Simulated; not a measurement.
With HSE06 (plane waves, PAW), SiC in the wurtzite structure (P6_3mc) relaxes to a = 3.071 Å, c = 5.036 Å. Si has 4 nearest neighbours from 1.88 Å (tetrahedral); C has 4 nearest neighbours from 1.88 Å (tetrahedral).

The Kohn–Sham gap is 3.17 eV (indirect). The valence maximum lies at Γ and the conduction minimum at K (2 equivalent valleys).

The bulk modulus is 233 GPa. Bader charges are Si +2.87, C -2.87 e.

Measured, for comparison: gap (eV) 3.33 [temperature not stated; as given in Daiki Deguchi, Kazunori Sato, Hiori Kino et al., Japanese Journal of Applied Physics (2016), arXiv:1512.06930] against 3.17; a (Å) 3.076 [room temperature; as given in Beate Paulus, Fa-Jian Shi, Hermann Stoll, Journal of Physics Condensed Matter (1997), arXiv:cond-mat/9701136] against 3.071; c (Å) 5.048 [room temperature; as given in Beate Paulus, Fa-Jian Shi, Hermann Stoll, Journal of Physics Condensed Matter (1997), arXiv:cond-mat/9701136] against 5.036. The calculation is for a static lattice.

The HSE06 relaxation kept the symmetry of its start. The hybrid was solved on a coarse mesh, the path and, where they were found, the r²SCAN edge points; its band edges are the extreme levels among these.

Potentials: the later of the program's two PAW sets.
